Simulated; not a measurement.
LaAlO3 (R-3c): measured values beside static-lattice DFT from the program (plane waves, PAW), each functional on its own relaxed cell.

Basis and source of the measured values:
- a, c: 0 K or low temperature; 4 K; as given in arXiv:2109.13345
- ε∞: temperature not stated; as given in Jiangang He, Cesare Franchini, Journal of Physics Condensed Matter (2017), arXiv:1706.08159
- ΔH_f: room temperature; 298 K; phase assumed; as given in Amanda Wang, Ryan Kingsbury, Matthew McDermott et al., Scientific Reports (2021), doi:10.1038/s41598-021-94550-5

| quantity | measured | HSE06 | LDA | PBEsol |
|---|---|---|---|---|
| a (Å) | 5.360 | 5.358 | ? | 5.353 |
| c (Å) | 13.086 | 13.068 | ? | 13.049 |
| ε∞ | 4.00 | – | ? | 4.78 |
| ΔH_f (eV/atom) | -3.72 | – | ? | -3.36 |

**Question.** Complete the blanks.

**Answer.** 
- a (Å), LDA: 5.302
- c (Å), LDA: 12.934
- ε∞, LDA: 4.76
- ΔH_f (eV/atom), LDA: -3.54

Where the basis is not the static lattice, differences also hold thermal and zero-point effects, which the calculations leave out.

All cells were relaxed under the symmetry of their starts (and spin orders); stability against distortions was not tested throughout. Spin–orbit coupling is left out wherever it is not named.

Potentials: the later of the program's two PAW sets.

The program is a plane-wave DFT code.

Formation energies count from the lowest solids of the elements computed at the same level, not from gases.
